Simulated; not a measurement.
A calculation on rock-salt MgSe returned lattice constant a 5.526 Å, formation enthalpy -1.458 eV/atom.

For reference: lattice constant a 5.46 Å (measured, room temperature, no zero-point or thermal correction; as tabulated in Lucero et al. (2012), arXiv:1111.4515); formation enthalpy -1.52 eV/atom (measured, 298 K, no zero-point or thermal correction; as tabulated in Zhang et al. (2018), doi:10.1038/s41524-018-0065-z).

Q: Which level of theory produced these numbers?
A) r²SCANh
B) B3LYP (VWN-RPA form)
C) r²SCAN+rVV10
D) LDA

A: B, B3LYP (VWN-RPA form)

The others give: r²SCAN+rVV10 5.454 Å, -1.473 eV/atom; r²SCANh 5.464 Å, -1.499 eV/atom; LDA 5.391 Å, -1.293 eV/atom.

Unless a cell is named, each level is at its own relaxed cell (B3LYP (VWN-RPA form) 21.09, LDA 19.59, r²SCAN+rVV10 20.28, r²SCANh 20.39 Å³/atom).

The program's density-functional and Hartree–Fock values are scalar-relativistic unless marked +SOC, with PAW data made under PBE.
